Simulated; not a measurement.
With PBE in a plane-wave PAW code, Si2W in the MoSi2 or CaC2 type structure (I4/mmm) relaxes to a = 3.229 Å, c = 7.868 Å. Its formation energy from the elements is -0.34 eV/atom, with no fitted shifts.

Electronic character: metallic (no gap). Gap from PBE with spin–orbit coupling: none (metallic).

The bulk modulus is 217 GPa.

Measured, for comparison: a (Å) 3.214 [temperature not stated; as given in Orest Pavlosiuk, Przemysław Wojciech Swatek, Jian-Ping Wang et al., Physical review. B. (2022), arXiv:2202.05362] against 3.229; c (Å) 7.831 [temperature not stated; as given in Orest Pavlosiuk, Przemysław Wojciech Swatek, Jian-Ping Wang et al., Physical review. B. (2022), arXiv:2202.05362] against 7.868; ΔH_f (eV/atom) -0.28 [room temperature; 298 K; as given in Amanda Wang, Ryan Kingsbury, Matthew McDermott et al., Scientific Reports (2021), doi:10.1038/s41598-021-94550-5] against -0.34. The calculation is for a static lattice.

The cell was relaxed with PBE under the symmetry of its start. The run is not spin-polarised. The references are the lowest solids computed at this level, not always the standard phases. Spin–orbit coupling is left out wherever it is not named.

Potentials: the earlier of the program's two PAW sets.
